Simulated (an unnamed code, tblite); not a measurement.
# The cluster Si₃Mo+: spin states and exact exchange

Aim: set other spin states of the cluster Si₃Mo+ against its doublet, on many levels of theory.

Computed with the unnamed code, Gaussian basis. Level: as each input shows.

Plan: quartet, relaxed (GFN1-xTB, GFN2-xTB, PBE0-D4/def2-TZVP, PBE-D4/def2-TZVP, r2SCAN-D4/def2-TZVP, PBE-QIDH/def2-TZVP, BLYP-D4/def2-TZVP, r2SCAN0-D4/def2-TZVP, ωB97X-V/def2-TZVP, ωB97M-V/def2-TZVP, PBE+5HF/def2-TZVP, PBE+10HF/def2-TZVP, PBE+15HF/def2-TZVP, PBE+35HF/def2-TZVP, PBE+50HF/def2-TZVP); the doublet's energies come from earlier runs.

2 further runs of the same task are left out: 2 that didn't finish. Runs told in other sessions of the task aren't counted.

**1. The relaxed structure**

The doublet was relaxed beforehand with r2SCAN-D4/def2-SVP. At that level it is the lowest of the isomers that a small search found.

4 atoms, charge 1, spin multiplicity 2.

Atoms are counted from 1 here; the program's logs count them from 0.

Bond lengths: Mo1–Si2 2.357 Å, Mo1–Si3 2.282 Å, Mo1–Si4 2.282 Å, Si2–Si3 2.446 Å, Si2–Si4 2.445 Å, Si3–Si4 2.639 Å. Angles: Si2–Mo1–Si3 63.6°, Si2–Mo1–Si4 63.6°, Si3–Mo1–Si4 70.6°, Mo1–Si2–Si3 56.7°, Mo1–Si2–Si4 56.7°, Si3–Si2–Si4 65.3°, Mo1–Si3–Si2 59.7°, Mo1–Si3–Si4 54.7°, Si2–Si3–Si4 57.3°, Mo1–Si4–Si2 59.7°, Mo1–Si4–Si3 54.7°, Si2–Si4–Si3 57.3°.

Mo takes a core potential in the def2 sets. No spin-orbit coupling is included. The ion is computed in the gas phase, without counter-ions or solvent.

**2. Relaxing the quartet**

Contents of in.yaml:

```yaml
crystal:
  periodic: [false, false, false]
  atoms:
    - {symbol: Mo, position_ang: [-0.159053, -0.254144, -1.312275]}
    - {symbol: Si, position_ang: [0.068553, -1.233509, 0.819134]}
    - {symbol: Si, position_ang: [1.355662, 0.715159, 0.093035]}
    - {symbol: Si, position_ang: [-1.265171, 0.772494, 0.400106]}
basis:
  gaussian: {orbitals: def2-SVP}
total_charge: 1
magnetization: {spin_polarized: true, initial_magnetization: 3}
hamiltonian: {xc: r2scan, dispersion: d4}
scf: {omitted_lower_state_checks: [starts]}
output: {orbitals: {seedname: orbitals}}
relax: {f_tol: 0.02, max_steps: 100}
```

The run is started by

```sh
$ dft run in.yaml --threads 4 --pin off --events-out ev --progress --plain --max-ram 3916MiB
```

Standard output (excerpt; [...] marks lines left out):

```text
Functional definition: r2SCAN
  name "r2SCAN"
  cite "Furness, Kaplan, Ning, Perdew & Sun, J. Phys. Chem. Lett. 11, 8208 (2020) doi:10.1021/acs.jpclett.0c02405"
  cite "Furness, Kaplan, Ning, Perdew & Sun, J. Phys. Chem. Lett. 11, 9248 (2020) doi:10.1021/acs.jpclett.0c03077"
  parent r2scan
[...]
891 factors; their error is unknown
[...]
mean field -25468.76758058 eV, -935.9599452355 hartree, gradient 5.9e-6 eV, S^2 3.913182; 0 other end points of the search recorded, 0 dependent functions left out
[...]
reference -25468.76759341 eV, -935.9599457071 hartree; 29, 26 occupied and 56, 59 virtual orbitals, 891 factors
relax step   1: F+E_penalty+E_count = -25468.81330666 eV  Δ(F+E_penalty+E_count) = +0.000e0 eV  max|allowed force component| = 2.352e0 eV/Å  Δτ_max = 0.0000 Å  (78 SCF iters, accepted)
[...]
relax step   3: F+E_penalty+E_count = -25469.08355530 eV  Δ(F+E_penalty+E_count) = -4.302e-2 eV  max|allowed force component| = 1.992e-1 eV/Å  Δτ_max = 0.0751 Å  (67 SCF iters, accepted)
[...]
relax step   4: F+E_penalty+E_count = -25469.08819951 eV  Δ(F+E_penalty+E_count) = -4.644e-3 eV  max|allowed force component| = 5.207e-3 eV/Å  Δτ_max = 0.0120 Å  (56 SCF iters, accepted)
[...]
891 factors; their error is unknown
mean field -25469.04259468 eV, -935.9700518174 hartree, gradient 1.7e-5 eV, S^2 4.473528; 0 other end points of the search recorded, 0 dependent functions left out
[...]
reference -25469.04260905 eV, -935.9700523456 hartree; 29, 26 occupied and 56, 59 virtual orbitals, 891 factors
Total energy: -25469.08821388 eV, -935.9717282922 hartree
Atom 0 at    -0.179135    -0.355056    -1.464138 Å, force     0.000309    -0.001433     0.003924 eV/Å
Atom 1 at     0.068534    -1.244780     0.819429 Å, force    -0.000373    -0.004936    -0.002264 eV/Å
Atom 2 at     1.262133     0.773399     0.181065 Å, force     0.005207     0.003127    -0.001348 eV/Å
Atom 3 at    -1.151540     0.826437     0.463643 Å, force    -0.005144     0.003243    -0.000312 eV/Å
Dipole moment:    -0.037123    -0.073213    -0.303633 e Å
Checks for a lower state left out: starts
```

Run time: 39 s. Hardware: 4 threads of Arm Neoverse V2, shared host.

Relaxation path:

| step | energy from step 1 (eV) | largest force component (eV/Å) |
| --- | --- | --- |
| 1 | 0.0000 | 2.3524 |
| 2 | -0.2272 | 0.7812 |
| 3 | -0.2702 | 0.1992 |
| 4 | -0.2749 | 0.0052 |

Distances of close pairs at the start and the end, largest changes first:

| bond | before (Å) | after (Å) | change (Å) |
| --- | --- | --- | --- |
| Si3–Si4 | 2.639 | 2.431 | -0.209 |
| Mo1–Si3 | 2.282 | 2.461 | +0.179 |
| Mo1–Si4 | 2.282 | 2.461 | +0.179 |
| Mo1–Si2 | 2.357 | 2.463 | +0.107 |
| Si2–Si3 | 2.446 | 2.430 | -0.016 |
| Si2–Si4 | 2.445 | 2.430 | -0.015 |

**3. Quartet, first pass, PBE0-D4/def2-SVP**

start.molden holds the orbitals of an earlier run on this state, given as this run's starting guess.

Contents of in.yaml:

```yaml
crystal:
  periodic: [false, false, false]
  atoms:
    - {symbol: Mo, position_ang: [-0.179135, -0.355056, -1.464138]}
    - {symbol: Si, position_ang: [0.068534, -1.244780, 0.819429]}
    - {symbol: Si, position_ang: [1.262133, 0.773399, 0.181065]}
    - {symbol: Si, position_ang: [-1.151540, 0.826437, 0.463643]}
basis:
  gaussian: {orbitals: def2-SVP, initial_orbitals: start.molden}
total_charge: 1
magnetization: {spin_polarized: true, initial_magnetization: 3}
hamiltonian: {xc: pbe0, dispersion: d4}
output: {orbitals: {seedname: orbitals}}
```

Launched as before.

Standard output (excerpt; [...] marks lines left out):

```text
Functional definition: PBE0
  name "PBE0"
  cite "Adamo & Barone, J. Chem. Phys. 110, 6158 (1999) doi:10.1063/1.478522"
  cite "Perdew, Burke & Ernzerhof, Phys. Rev. Lett. 77, 3865 (1996) doi:10.1103/PhysRevLett.77.3865"
  parent pbe
[...]
825 factors; integrals over basis functions are off by at most 8.5e-4 eV
[...]
mean field -25459.85559818 eV, -935.6324359231 hartree, gradient 7.0e-6 eV, S^2 4.561113; 15 other end points of the search recorded, 0 dependent functions left out
reference -25459.85562557 eV, -935.6324369297 hartree; 29, 26 occupied and 56, 59 virtual orbitals, 825 factors
Total energy: -25460.07601064 eV, -935.6405359316 hartree
```

It took 22 s on 4 threads of Arm Neoverse V2, shared host.

Report: HOMO -10.43 eV, LUMO -8.80 eV (over both spins); ⟨S²⟩ 4.561 (pure: 3.75). Doubts: spin contamination.

**4. Quartet, GFN1-xTB**

Tight binding, by tblite at 300 K electronic temperature and without a spin-polarisation term:

```python
tblite.interface.Calculator('GFN1-xTB', numbers, positions, charge=1, uhf=3).singlepoint()
```

Energy -186.5774 eV.

**5. Quartet, GFN2-xTB**

Tight binding, by tblite at 300 K electronic temperature and without a spin-polarisation term:

```python
tblite.interface.Calculator('GFN2-xTB', numbers, positions, charge=1, uhf=3).singlepoint()
```

Energy -181.5359 eV.

**6. Quartet, PBE0-D4/def2-TZVP**

Edit in.yaml of step 3 so:

```diff
@@ -8,3 +8,3 @@
 basis:
-  gaussian: {orbitals: def2-SVP, initial_orbitals: start.molden}
+  gaussian: {orbitals: def2-TZVP, initial_orbitals: start.molden}
 total_charge: 1
@@ -12,2 +12,3 @@
 hamiltonian: {xc: pbe0, dispersion: d4}
+scf: {omitted_lower_state_checks: [starts]}
 output: {orbitals: {seedname: orbitals}}
```

Launched as before.

Standard output:

```text
Functional definition: PBE0
  name "PBE0"
  cite "Adamo & Barone, J. Chem. Phys. 110, 6158 (1999) doi:10.1063/1.478522"
  cite "Perdew, Burke & Ernzerhof, Phys. Rev. Lett. 77, 3865 (1996) doi:10.1103/PhysRevLett.77.3865"
  parent pbe
  parameter a = 0.25
  parameter kappa = 0.804
  parameter beta = 0.06672455060314922
  exchange = (1 - a)*pbe_x(kappa = kappa, mu = beta*pi^2/3) + a*exact_x
  correlation = pbe_c(beta = beta)
these checks for a lower state are left out or cut short: starts
1182 factors; their error is unknown
mean field evaluation 1: about -25466.9312 eV, gradient 7.6e1 eV
mean field evaluation 2: about -25468.5971 eV, gradient 2.5e0 eV
mean field evaluation 4: about -25468.8047 eV, gradient 2.2e-1 eV
mean field evaluation 8: about -25468.8049 eV, gradient 2.3e-5 eV
mean field -25468.80493824 eV, -935.9613181043 hartree, gradient 1.7e-5 eV, S^2 4.578287; 0 other end points of the search recorded, 0 dependent functions left out
reference -25468.80496687 eV, -935.9613191565 hartree; 29, 26 occupied and 122, 125 virtual orbitals, 1182 factors
Total energy: -25469.02535194 eV, -935.9694181584 hartree
Checks for a lower state left out: starts
```

Run time: 7.5 s. Hardware: 4 threads of Arm Neoverse V2, shared host.

Report: HOMO -10.28 eV, LUMO -8.60 eV (over both spins); ⟨S²⟩ 4.578 (pure: 3.75). Doubts: spin contamination.

**7. Quartet, PBE-D4/def2-TZVP**

Edit in.yaml of step 6 so:

```diff
@@ -11,3 +11,3 @@
 magnetization: {spin_polarized: true, initial_magnetization: 3}
-hamiltonian: {xc: pbe0, dispersion: d4}
+hamiltonian: {xc: pbe, dispersion: d4}
 scf: {omitted_lower_state_checks: [starts]}
```

Launched as before.

Standard output:

```text
Functional definition: PBE
  name "PBE"
  cite "Perdew, Burke & Ernzerhof, Phys. Rev. Lett. 77, 3865 (1996) doi:10.1103/PhysRevLett.77.3865"
  parent pbe
  parameter kappa = 0.804
  parameter beta = 0.06672455060314922
  exchange = pbe_x(kappa = kappa, mu = beta*pi^2/3)
  correlation = pbe_c(beta = beta)
these checks for a lower state are left out or cut short: starts
1064 factors; their error is unknown
mean field evaluation 1: about -25468.0854 eV, gradient 7.5e0 eV
mean field evaluation 2: about -25468.2893 eV, gradient 5.1e-1 eV
mean field evaluation 4: about -25468.3028 eV, gradient 1.4e-1 eV
mean field evaluation 8: about -25468.3038 eV, gradient 2.7e-5 eV
mean field -25468.30380377 eV, -935.9429017522 hartree, gradient 5.9e-6 eV, S^2 4.051536; 0 other end points of the search recorded, 0 dependent functions left out
reference -25468.30384181 eV, -935.9429031502 hartree; 29, 26 occupied and 122, 125 virtual orbitals, 1064 factors
Total energy: -25468.56578559 eV, -935.9525294065 hartree
Checks for a lower state left out: starts
```

Run time: 3.8 s. Hardware: 4 threads of Arm Neoverse V2, shared host.

From the report: HOMO -9.33 eV, LUMO -9.68 eV (over both spins; with the spin held, an empty level of the minority spin lies below the top filled one); ⟨S²⟩ 4.052 (pure: 3.75). Doubts: spin contamination.

**8. Quartet, r2SCAN-D4/def2-TZVP**

Edit in.yaml of step 7 so:

```diff
@@ -11,3 +11,3 @@
 magnetization: {spin_polarized: true, initial_magnetization: 3}
-hamiltonian: {xc: pbe, dispersion: d4}
+hamiltonian: {xc: r2scan, dispersion: d4}
 scf: {omitted_lower_state_checks: [starts]}
```

The command is unchanged.

Standard output:

```text
Functional definition: r2SCAN
  name "r2SCAN"
  cite "Furness, Kaplan, Ning, Perdew & Sun, J. Phys. Chem. Lett. 11, 8208 (2020) doi:10.1021/acs.jpclett.0c02405"
  cite "Furness, Kaplan, Ning, Perdew & Sun, J. Phys. Chem. Lett. 11, 9248 (2020) doi:10.1021/acs.jpclett.0c03077"
  parent r2scan
  parameter k0 = 0.174
  parameter k1 = 0.065
  parameter a1 = 4.9479
  exchange = r2scan_x(k0 = k0, k1 = k1, a1 = a1)
  correlation = r2scan_c
these checks for a lower state are left out or cut short: starts
1064 factors; their error is unknown
mean field evaluation 1: about -25477.8745 eV, gradient 5.3e0 eV
mean field evaluation 2: about -25477.9321 eV, gradient 1.4e-1 eV
mean field evaluation 4: about -25477.9118 eV, gradient 4.5e-3 eV
mean field evaluation 8: about -25477.9118 eV, gradient 9.0e-5 eV
mean field -25477.91177867 eV, -936.2959883172 hartree, gradient 9.6e-6 eV, S^2 4.511653; 0 other end points of the search recorded, 0 dependent functions left out
reference -25477.91179504 eV, -936.2959889189 hartree; 29, 26 occupied and 122, 125 virtual orbitals, 1064 factors
Total energy: -25477.95739987 eV, -936.2976648655 hartree
Checks for a lower state left out: starts
```

It took 10 s on 4 threads of Arm Neoverse V2, shared host.

Report: HOMO -9.56 eV, LUMO -9.35 eV (over both spins); ⟨S²⟩ 4.512 (pure: 3.75). Doubts: spin contamination.

**9. Quartet, PBE-QIDH/def2-TZVP**

Edit in.yaml of step 8 so:

```diff
@@ -11,4 +11,3 @@
 magnetization: {spin_polarized: true, initial_magnetization: 3}
-hamiltonian: {xc: r2scan, dispersion: d4}
+hamiltonian: {xc: {name: PBE-QIDH}}
 scf: {omitted_lower_state_checks: [starts]}
-output: {orbitals: {seedname: orbitals}}
```

The command is unchanged.

Standard output (excerpt; [...] marks lines left out):

```text
Functional definition: PBE-QIDH
  name "PBE-QIDH"
  cite "Brémond, Sancho-García, Pérez-Jiménez & Adamo, J. Chem. Phys. 141, 031101 (2014) doi:10.1063/1.4890314"
  cite "Perdew, Burke & Ernzerhof, Phys. Rev. Lett. 77, 3865 (1996) doi:10.1103/PhysRevLett.77.3865"
[...]
1021 factors; integrals over basis functions are off by at most 9.6e-4 eV
[...]
mean field -25451.82578858 eV, -935.3373458633 hartree, gradient 3.7e-6 eV, S^2 5.196602; 0 other end points of the search recorded, 0 dependent functions left out
15 core orbitals not correlated: weight in the atoms' cores, before any rotation towards them, 1.000 or more for the frozen orbitals, at most 0.000 for the correlated occupied ones
reference -25451.82580053 eV, -935.3373463024 hartree; 14, 11 occupied and 122, 125 virtual orbitals, 1021 factors
second order -20.24500019 eV of doubles, -0.00000000 eV of singles
Total energy: -25458.57413393 eV, -935.5853429806 hartree
Checks for a lower state left out: starts
```

Wall time 9.5 s (4 threads of Arm Neoverse V2, shared host).

⟨S²⟩ 5.197 (pure: 3.75). Doubts: spin contamination.

**10. Quartet, BLYP-D4/def2-TZVP**

Edit in.yaml of step 9 so:

```diff
@@ -11,3 +11,4 @@
 magnetization: {spin_polarized: true, initial_magnetization: 3}
-hamiltonian: {xc: {name: PBE-QIDH}}
+hamiltonian: {xc: {name: BLYP}, dispersion: d4}
 scf: {omitted_lower_state_checks: [starts]}
+output: {orbitals: {seedname: orbitals}}
```

Launched as before.

Standard output:

```text
Functional definition: BLYP
  name "BLYP"
  cite "Becke, Phys. Rev. A 38, 3098 (1988) doi:10.1103/PhysRevA.38.3098"
  cite "Lee, Yang & Parr, Phys. Rev. B 37, 785 (1988) doi:10.1103/PhysRevB.37.785"
  parameter beta = 0.0042
  parameter a = 0.04918
  parameter b = 0.132
  parameter c = 0.2533
  parameter d = 0.349
  exchange = b88_x(beta = beta)
  correlation = lyp_c(a = a, b = b, c = c, d = d)
these checks for a lower state are left out or cut short: starts
1064 factors; their error is unknown
mean field evaluation 1: about -25478.2971 eV, gradient 1.0e1 eV
mean field evaluation 2: about -25478.6687 eV, gradient 7.4e-1 eV
mean field evaluation 4: about -25478.7088 eV, gradient 1.8e-1 eV
mean field evaluation 8: about -25478.7112 eV, gradient 9.9e-5 eV
mean field -25478.71121960 eV, -936.3253672297 hartree, gradient 1.5e-5 eV, S^2 3.938890; 0 other end points of the search recorded, 0 dependent functions left out
reference -25478.71151292 eV, -936.3253780089 hartree; 29, 26 occupied and 122, 125 virtual orbitals, 1064 factors
Total energy: -25479.25850632 eV, -936.3454796454 hartree
Checks for a lower state left out: starts
```

Run time: 4.4 s. Hardware: 4 threads of Arm Neoverse V2, shared host.

Report: HOMO -9.09 eV, LUMO -9.54 eV (over both spins; with the spin held, an empty level of the minority spin lies below the top filled one); ⟨S²⟩ 3.939 (pure: 3.75). Doubts: spin contamination.

[end of part 1 of 2]
